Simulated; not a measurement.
**CH3ClO2: one molecule under many settings**

How do the results and run time of CH3ClO2 respond when the settings are drawn wide?

Computed with an electronic-structure code, Gaussian basis. Level: the settings change from run to run.

## (1) The molecule

The geometry comes from an earlier relaxation with PBE0-D4 in a triple-zeta def2 set; it is a stationary point, not always the lowest conformer.

SMILES `OC(O)Cl`, 7 atoms, charge 0, spin multiplicity 1.

Atoms are counted from 1 here; the program's logs count them from 0.

Bond lengths: O1–C2 1.382 Å, O1–H5 0.964 Å, C2–O3 1.368 Å, C2–Cl4 1.794 Å, C2–H6 1.091 Å, O3–H7 0.965 Å. Angles: C2–O1–H5 107.1°, O1–C2–O3 113.2°, O1–C2–Cl4 105.3°, O1–C2–H6 113.3°, O3–C2–Cl4 111.9°, O3–C2–H6 106.8°, Cl4–C2–H6 106.2°, C2–O3–H7 108.0°.

## (2) wB97/aug-cc-pVDZ

Set apart from the defaults: unrestricted orbitals.

Contents of in.yaml:

```yaml
crystal:
  periodic: [false, false, false]
  atoms:
    - {symbol: O, position_ang: [-0.683408, 0.579206, -0.818711]}
    - {symbol: C, position_ang: [-0.194740, -0.131654, 0.261554]}
    - {symbol: O, position_ang: [1.162280, -0.029584, 0.405464]}
    - {symbol: Cl, position_ang: [-0.712696, -1.827413, -0.012464]}
    - {symbol: H, position_ang: [-0.447011, 1.503753, -0.680540]}
    - {symbol: H, position_ang: [-0.636513, 0.171471, 1.212447]}
    - {symbol: H, position_ang: [1.573288, -0.333780, -0.413448]}
basis:
  gaussian: {orbitals: aug-cc-pVDZ}
magnetization: {spin_polarized: true, initial_magnetization: 0}
hamiltonian: {xc: {name: wB97}}
```

The run is started by

```sh
> dft run in.yaml --threads 2 --pin off --events-out ev --progress --plain --max-ram 4352MiB
```

The program printed:

```text
Functional definition: wB97
  name "wB97"
  cite "Chai & Head-Gordon, J. Chem. Phys. 128, 084106 (2008) doi:10.1063/1.2834918"
  cite "Becke, J. Chem. Phys. 107, 8554 (1997) doi:10.1063/1.475007"
  parameter omega = 0.4/bohr
  parameter cx1 = 1.13116
  parameter cx2 = -2.74915
  parameter cx3 = 12.0900
  parameter cx4 = -5.71642
  parameter css1 = -2.55352
  parameter css2 = 11.8926
  parameter css3 = -26.9452
  parameter css4 = 17.0927
  parameter cos1 = 3.99051
  parameter cos2 = -17.0066
  parameter cos3 = 1.07292
  parameter cos4 = 8.88211
  # The coefficients of nought are those of the uniform gas.
  exchange = spin_sum(e_x_unif_sr(omega)*poly(b97_u_x, 1, cx1, cx2, cx3, cx4)) + exact_x_lr(omega)
  correlation = spin_sum(e_c_pw_same_spin*poly(b97_u_same, 1, css1, css2, css3, css4))
      + integral(e_c_pw_opposite_spin*poly(b97_u_opposite, 1, cos1, cos2, cos3, cos4))
1093 factors; their error is unknown
508 factors; integrals over basis functions are off by at most 3.1e-5 eV
mean field evaluation 1: about -17698.3271 eV, gradient 3.6e1 eV
mean field evaluation 2: about -17698.8865 eV, gradient 3.5e1 eV
mean field evaluation 4: about -17702.8172 eV, gradient 5.4e-1 eV
mean field evaluation 8: about -17702.7840 eV, gradient 1.2e-1 eV
mean field evaluation 16: about -17702.7840 eV, gradient 4.8e-5 eV
mean field -17702.78401782 eV, -650.5653132768 hartree, gradient 4.8e-5 eV, S^2 0.000000; 0 other end points of the search recorded, 0 dependent functions left out
reference -17702.78400278 eV, -650.5653127242 hartree; 21, 21 occupied and 102, 102 virtual orbitals, 1093 factors
Total energy: -17702.78400278 eV, -650.5653127242 hartree
```

Wall time 7 s (2 threads of Arm Neoverse V2, shared host).

⟨S²⟩ 0.000.

## (3) wB97/aug-cc-pVDZ

Set apart from the defaults: atoms shaken by 0.08 Å.

Contents of in.yaml:

```yaml
crystal:
  periodic: [false, false, false]
  atoms:
    - {symbol: O, position_ang: [-0.809524, 0.714948, -0.724843]}
    - {symbol: C, position_ang: [-0.256878, -0.156074, 0.198711]}
    - {symbol: O, position_ang: [1.315706, -0.012046, 0.467608]}
    - {symbol: Cl, position_ang: [-0.599551, -1.822313, -0.059401]}
    - {symbol: H, position_ang: [-0.270016, 1.502180, -0.804179]}
    - {symbol: H, position_ang: [-0.585655, 0.215872, 1.210313]}
    - {symbol: H, position_ang: [1.556340, -0.357455, -0.459851]}
basis:
  gaussian: {orbitals: aug-cc-pVDZ}
hamiltonian: {xc: {name: wB97}}
```

Launched as before.

The program printed, shortened:

```text
Functional definition: wB97
  name "wB97"
  cite "Chai & Head-Gordon, J. Chem. Phys. 128, 084106 (2008) doi:10.1063/1.2834918"
  cite "Becke, J. Chem. Phys. 107, 8554 (1997) doi:10.1063/1.475007"
[...]
  # The coefficients of nought are those of the uniform gas.
[...]
      + integral(e_c_pw_opposite_spin*poly(b97_u_opposite, 1, cos1, cos2, cos3, cos4))
1093 factors; their error is unknown
508 factors; integrals over basis functions are off by at most 3.5e-5 eV
[...]
mean field -17701.82722098 eV, -650.5301516417 hartree, gradient 2.9e-5 eV, S^2 0.000000; 0 other end points of the search recorded, 0 dependent functions left out
reference -17701.82720586 eV, -650.5301510861 hartree; 21, 21 occupied and 102, 102 virtual orbitals, 1093 factors
Total energy: -17701.82720586 eV, -650.5301510861 hartree
```

Run time: 3.7 s. Hardware: 2 threads of Arm Neoverse V2, shared host.

## (4) B2PLYP/6-31G

Set apart from the defaults: unrestricted orbitals, atoms shaken by 0.08 Å, finite nuclei.

Contents of in.yaml:

```yaml
crystal:
  periodic: [false, false, false]
  atoms:
    - {symbol: O, position_ang: [-0.834836, 0.749082, -0.803159]}
    - {symbol: C, position_ang: [-0.174761, -0.117648, 0.268013]}
    - {symbol: O, position_ang: [1.216467, 0.015137, 0.368320]}
    - {symbol: Cl, position_ang: [-0.729344, -1.843486, 0.009668]}
    - {symbol: H, position_ang: [-0.462917, 1.482746, -0.627921]}
    - {symbol: H, position_ang: [-0.683538, 0.151804, 1.249468]}
    - {symbol: H, position_ang: [1.460023, -0.323705, -0.407434]}
basis:
  gaussian: {orbitals: 6-31G, nuclear_model: gaussian}
magnetization: {spin_polarized: true, initial_magnetization: 0}
hamiltonian: {xc: {name: B2PLYP}}
```

Same command.

The program printed, shortened:

```text
Functional definition: B2PLYP
  name "B2PLYP"
  cite "Grimme, J. Chem. Phys. 124, 034108 (2006) doi:10.1063/1.2148954"
  cite "Becke, Phys. Rev. A 38, 3098 (1988) doi:10.1103/PhysRevA.38.3098"
  cite "Lee, Yang & Parr, Phys. Rev. B 37, 785 (1988) doi:10.1103/PhysRevB.37.785"
[...]
513 factors; integrals over basis functions are off by at most 4.3e-4 eV
[...]
mean field -17683.22839319 eV, -649.8466573270 hartree, gradient 4.2e-6 eV, S^2 0.000000; 0 other end points of the search recorded, 0 dependent functions left out
8 core orbitals not correlated: weight in the atoms' cores, before any rotation towards them, 1.000 or more for the frozen orbitals, at most 0.000 for the correlated occupied ones
reference -17683.22849978 eV, -649.8466612441 hartree; 13, 13 occupied and 25, 25 virtual orbitals, 513 factors
second order -12.94346422 eV of doubles, -0.00000000 eV of singles
Total energy: -17686.72323512 eV, -649.9750903990 hartree
```

Run time: 0.95 s. Hardware: 2 threads of Arm Neoverse V2, shared host.

⟨S²⟩ 0.000.

## (5) r2SCAN50/STO-3G

Set apart from the defaults: relativity set to none.

Contents of in.yaml:

```yaml
crystal:
  periodic: [false, false, false]
  atoms:
    - {symbol: O, position_ang: [-0.683408, 0.579206, -0.818711]}
    - {symbol: C, position_ang: [-0.194740, -0.131654, 0.261554]}
    - {symbol: O, position_ang: [1.162280, -0.029584, 0.405464]}
    - {symbol: Cl, position_ang: [-0.712696, -1.827413, -0.012464]}
    - {symbol: H, position_ang: [-0.447011, 1.503753, -0.680540]}
    - {symbol: H, position_ang: [-0.636513, 0.171471, 1.212447]}
    - {symbol: H, position_ang: [1.573288, -0.333780, -0.413448]}
basis:
  gaussian: {orbitals: STO-3G}
hamiltonian: {xc: {name: r2SCAN50}, pseudopotentials: {relativity: none}}
```

Same command.

The program printed, shortened:

```text
Functional definition: r2SCAN50
  name "r2SCAN50"
  cite "Bursch, Neugebauer, Ehlert & Grimme, J. Chem. Phys. 156, 134105 (2022) doi:10.1063/5.0086040"
  cite "Furness, Kaplan, Ning, Perdew & Sun, J. Phys. Chem. Lett. 11, 8208 (2020) doi:10.1021/acs.jpclett.0c02405"
  cite "Furness, Kaplan, Ning, Perdew & Sun, J. Phys. Chem. Lett. 11, 9248 (2020) doi:10.1021/acs.jpclett.0c03077"
  parent r2scan
[...]
362 factors; integrals over basis functions are off by at most 3.2e-5 eV
[...]
mean field -17493.32653121 eV, -642.8678926194 hartree, gradient 4.1e-5 eV, S^2 0.000000; 0 other end points of the search recorded, 0 dependent functions left out
reference -17493.32653378 eV, -642.8678927139 hartree; 21, 21 occupied and 6, 6 virtual orbitals, 362 factors
Total energy: -17493.32653378 eV, -642.8678927139 hartree
```

Run time: 0.8 s. Hardware: 2 threads of Arm Neoverse V2, shared host.

## (6) wB97X/ANO-RCC-VTZP

Options: a point charge of -1.00 e beside it.

in.yaml: that of step 5 with these lines changed.

```diff
@@ -11,3 +11,4 @@
 basis:
-  gaussian: {orbitals: STO-3G}
-hamiltonian: {xc: {name: r2SCAN50}, pseudopotentials: {relativity: none}}
+  gaussian: {orbitals: ANO-RCC-VTZP, point_charges: [{charge: -1.00, position_ang: [5.375, -0.455, -0.101]}]}
+hamiltonian: {xc: {name: wB97X}}
+output: {forces: true}
```

Launched as before.

The program printed, shortened:

```text
Functional definition: wB97X
  name "wB97X"
  cite "Chai & Head-Gordon, J. Chem. Phys. 128, 084106 (2008) doi:10.1063/1.2834918"
  cite "Becke, J. Chem. Phys. 107, 8554 (1997) doi:10.1063/1.475007"
[...]
  # The coefficients of nought are those of the uniform gas.
[...]
      + exact_x_lr(omega)
[...]
      + integral(e_c_pw_opposite_spin*poly(b97_u_opposite, 1, cos1, cos2, cos3, cos4))
1152 factors; their error is unknown
282 factors; integrals over basis functions are off by at most 1.6e-5 eV
[...]
mean field -17746.51100956 eV, -652.1722505841 hartree, gradient 6.2e-5 eV, S^2 0.000000; 0 other end points of the search recorded, 0 dependent functions left out
[...]
reference -17746.51095937 eV, -652.1722487398 hartree; 21, 21 occupied and 145, 145 virtual orbitals, 1152 factors
Total energy: -17746.51095937 eV, -652.1722487398 hartree
Relativity: scalar
Atom 0 at    -0.683408     0.579206    -0.818711 Å, force    -0.244390     0.359498    -0.163112 eV/Å
Atom 1 at    -0.194740    -0.131654     0.261554 Å, force     0.640055     0.004763     0.372774 eV/Å
Atom 2 at     1.162280    -0.029584     0.405464 Å, force    -0.593927    -0.081811    -0.174751 eV/Å
Atom 3 at    -0.712696    -1.827413    -0.012464 Å, force    -0.112536    -0.123184    -0.026696 eV/Å
Atom 4 at    -0.447011     1.503753    -0.680540 Å, force     0.056058    -0.209128    -0.051217 eV/Å
Atom 5 at    -0.636513     0.171471     1.212447 Å, force    -0.027533    -0.011193    -0.085396 eV/Å
Atom 6 at     1.573288    -0.333780    -0.413448 Å, force     0.382284     0.047343     0.187702 eV/Å
Dipole moment:     0.349478     0.443908    -0.000267 e Å
```

Wall time 13 s (2 threads of Arm Neoverse V2, shared host); peak memory 0.51 GiB.

Largest force 0.741 eV/Å, dipole 2.71 D.

## (7) RPA/def2-SVPD

Set apart from the defaults: multiplicity 3, a point charge of 2.00 e beside it, correlated electrons set to all, high accuracy.

in.yaml: that of step 6 with these lines changed.

```diff
@@ -11,4 +11,6 @@
 basis:
-  gaussian: {orbitals: ANO-RCC-VTZP, point_charges: [{charge: -1.00, position_ang: [5.375, -0.455, -0.101]}]}
-hamiltonian: {xc: {name: wB97X}}
-output: {forces: true}
+  gaussian: {orbitals: def2-SVPD, point_charges: [{charge: 2.00, position_ang: [5.166, -0.234, 0.568]}]}
+magnetization: {spin_polarized: true, initial_magnetization: 2}
+hamiltonian: {xc: {name: r2SCAN}}
+correlation: {method: rpa, electrons: all}
+accuracy: high
```

The command is unchanged.

The program printed, shortened:

```text
Functional definition: r2SCAN
  name "r2SCAN"
  cite "Furness, Kaplan, Ning, Perdew & Sun, J. Phys. Chem. Lett. 11, 8208 (2020) doi:10.1021/acs.jpclett.0c02405"
  cite "Furness, Kaplan, Ning, Perdew & Sun, J. Phys. Chem. Lett. 11, 9248 (2020) doi:10.1021/acs.jpclett.0c03077"
  parent r2scan
[...]
2317 factors; integrals over basis functions are off by at most 4.0e-9 eV
[...]
mean field -17688.87576684 eV, -650.0541944806 hartree, gradient 7.2e-8 eV, S^2 2.004675; 7 other end points of the search recorded, 0 dependent functions left out
reference -17643.41010942 eV, -648.3833623883 hartree; 22, 20 occupied and 95, 97 virtual orbitals, 2317 factors
Total energy: -17672.63297354 eV, -649.4572828368 hartree
```

It took 51 s on 2 threads of Arm Neoverse V2, shared host; peak memory 0.79 GiB.

⟨S²⟩ 2.005.

## (8) PBE/def2-mTZVP

Set apart from the defaults: atoms shaken by 0.03 Å.

Contents of in.yaml:

```yaml
crystal:
  periodic: [false, false, false]
  atoms:
    - {symbol: O, position_ang: [-0.662429, 0.569115, -0.771592]}
    - {symbol: C, position_ang: [-0.221860, -0.179399, 0.290527]}
    - {symbol: O, position_ang: [1.209737, -0.037368, 0.390295]}
    - {symbol: Cl, position_ang: [-0.741191, -1.846091, 0.012038]}
    - {symbol: H, position_ang: [-0.456131, 1.477926, -0.685727]}
    - {symbol: H, position_ang: [-0.635673, 0.165674, 1.203936]}
    - {symbol: H, position_ang: [1.633009, -0.325089, -0.411315]}
basis:
  gaussian: {orbitals: def2-mTZVP}
hamiltonian: {xc: {name: PBE}}
```

Launched as before.

The program printed:

```text
Functional definition: PBE
  name "PBE"
  cite "Perdew, Burke & Ernzerhof, Phys. Rev. Lett. 77, 3865 (1996) doi:10.1103/PhysRevLett.77.3865"
  parent pbe
  parameter kappa = 0.804
  parameter beta = 0.06672455060314922
  exchange = pbe_x(kappa = kappa, mu = beta*pi^2/3)
  correlation = pbe_c(beta = beta)
849 factors; their error is unknown
mean field evaluation 1: about -17685.6639 eV, gradient 7.0e1 eV
mean field evaluation 2: about -17658.6628 eV, gradient 1.4e2 eV
mean field evaluation 4: about -17693.5822 eV, gradient 9.8e0 eV
mean field evaluation 8: about -17693.7525 eV, gradient 1.8e-1 eV
mean field evaluation 16: about -17693.7237 eV, gradient 6.8e-5 eV
mean field -17693.72370380 eV, -650.2323528781 hartree, gradient 6.8e-5 eV, S^2 0.000000; 0 other end points of the search recorded, 0 dependent functions left out
reference -17693.72373500 eV, -650.2323540247 hartree; 21, 21 occupied and 77, 77 virtual orbitals, 849 factors
Total energy: -17693.72373500 eV, -650.2323540247 hartree
```

Run time: 0.85 s. Hardware: 2 threads of Arm Neoverse V2, shared host.

## (9) B3LYP/STO-3G

Set apart from the defaults: D4 dispersion, high accuracy.

Contents of in.yaml:

```yaml
crystal:
  periodic: [false, false, false]
  atoms:
    - {symbol: O, position_ang: [-0.683408, 0.579206, -0.818711]}
    - {symbol: C, position_ang: [-0.194740, -0.131654, 0.261554]}
    - {symbol: O, position_ang: [1.162280, -0.029584, 0.405464]}
    - {symbol: Cl, position_ang: [-0.712696, -1.827413, -0.012464]}
    - {symbol: H, position_ang: [-0.447011, 1.503753, -0.680540]}
    - {symbol: H, position_ang: [-0.636513, 0.171471, 1.212447]}
    - {symbol: H, position_ang: [1.573288, -0.333780, -0.413448]}
basis:
  gaussian: {orbitals: STO-3G}
hamiltonian: {xc: {name: B3LYP}, dispersion: d4}
accuracy: high
```

Same command.

The program printed, shortened:

```text
Functional definition: B3LYP
  name "B3LYP"
  cite "Stephens, Devlin, Chabalowski & Frisch, J. Phys. Chem. 98, 11623 (1994) doi:10.1021/j100096a001"
  cite "Becke, Phys. Rev. A 38, 3098 (1988) doi:10.1103/PhysRevA.38.3098"
  cite "Lee, Yang & Parr, Phys. Rev. B 37, 785 (1988) doi:10.1103/PhysRevB.37.785"
  cite "Vosko, Wilk & Nusair, Can. J. Phys. 58, 1200 (1980) doi:10.1139/p80-159"
[...]
532 factors; integrals over basis functions are off by at most 3.2e-8 eV
[...]
mean field -17494.60208933 eV, -642.9147685158 hartree, gradient 3.5e-8 eV, S^2 0.000000; 0 other end points of the search recorded, 0 dependent functions left out
reference -17494.60211829 eV, -642.9147695799 hartree; 21, 21 occupied and 6, 6 virtual orbitals, 532 factors
Total energy: -17494.78452446 eV, -642.9214728831 hartree
```

Run time: 0.85 s. Hardware: 2 threads of Arm Neoverse V2, shared host.

## (10) SVWN5/cc-pVTZ

in.yaml: that of step 9 with these lines changed.

```diff
@@ -11,4 +11,4 @@
 basis:
-  gaussian: {orbitals: STO-3G}
-hamiltonian: {xc: {name: B3LYP}, dispersion: d4}
-accuracy: high
+  gaussian: {orbitals: cc-pVTZ}
+hamiltonian: {xc: {name: SVWN5}}
+output: {forces: true}
```

Same command.

The program printed, shortened:

```text
Functional definition: SVWN5
  name "SVWN5"
  cite "Dirac, Proc. Camb. Phil. Soc. 26, 376 (1930) doi:10.1017/S0305004100016108"
  cite "Slater, Phys. Rev. 81, 385 (1951) doi:10.1103/PhysRev.81.385"
  cite "Vosko, Wilk & Nusair, Can. J. Phys. 58, 1200 (1980) doi:10.1139/p80-159"
[...]
951 factors; their error is unknown
[...]
mean field -17626.20840403 eV, -647.7512113750 hartree, gradient 5.4e-5 eV, S^2 0.000000; 0 other end points of the search recorded, 0 dependent functions left out
[...]
reference -17626.20843278 eV, -647.7512124316 hartree; 21, 21 occupied and 145, 145 virtual orbitals, 951 factors
Total energy: -17626.20843278 eV, -647.7512124316 hartree
Atom 0 at    -0.683408     0.579206    -0.818711 Å, force    -0.111086    -0.730206    -0.010346 eV/Å
Atom 1 at    -0.194740    -0.131654     0.261554 Å, force     0.319762     0.150891    -0.379745 eV/Å
Atom 2 at     1.162280    -0.029584     0.405464 Å, force    -0.445912     0.177334     0.566220 eV/Å
Atom 3 at    -0.712696    -1.827413    -0.012464 Å, force    -0.018214    -0.025281    -0.044831 eV/Å
Atom 4 at    -0.447011     1.503753    -0.680540 Å, force     0.156961     0.566161     0.089106 eV/Å
Atom 5 at    -0.636513     0.171471     1.212447 Å, force    -0.138021     0.067295     0.345021 eV/Å
Atom 6 at     1.573288    -0.333780    -0.413448 Å, force     0.236510    -0.206194    -0.565425 eV/Å
Dipole moment:     0.188420     0.435517    -0.016700 e Å
```

It took 1.1 s on 2 threads of Arm Neoverse V2, shared host.

Largest force 0.742 eV/Å, dipole 2.28 D.

## (11) All runs side by side

| level | charge | multiplicity | geometry | functions | energy (eV) | time |
| --- | --- | --- | --- | --- | --- | --- |
| wB97/aug-cc-pVDZ | 0 | 1 | relaxed | 123 | -17702.784 | 7 s |
| wB97/aug-cc-pVDZ | 0 | 1 | shaken | 123 | -17701.827 | 3.7 s |
| B2PLYP/6-31G | 0 | 1 | shaken | 46 | -17686.723 | 0.95 s |
| r2SCAN50/STO-3G | 0 | 1 | relaxed | 27 | -17493.327 | 0.8 s |
| wB97X/ANO-RCC-VTZP | 0 | 1 | relaxed, point charge | 166 | -17746.511 | 13 s |
| RPA/def2-SVPD | 0 | 3 | relaxed, point charge | 117 | -17672.633 | 51 s |
| PBE/def2-mTZVP | 0 | 1 | shaken | 98 | -17693.724 | 0.85 s |
| B3LYP/STO-3G | 0 | 1 | relaxed | 27 | -17494.785 | 0.85 s |
| SVWN5/cc-pVTZ | 0 | 1 | relaxed | 166 | -17626.208 | 1.1 s |

## (12) Outcome

| quantity | value |
| --- | --- |
| runs | 9 |
| quickest | r2SCAN50/STO-3G, 0.8 s |
| slowest | RPA/def2-SVPD, 51 s |
| spread of total energies, same state and geometry | 209.5 eV |

What this shows: Run time spans a factor of 63, from r2SCAN50/STO-3G to RPA/def2-SVPD. The jobs differ in tasks and options as well as level. Total energies at one charge and spin differ by 209 eV between levels, so only differences within one level mean anything. At the PBE0-D4/def2-TZVP geometry and in the same state, runs without warnings or point charges leave forces up to 0.74 eV/Å (SVWN5/cc-pVTZ).
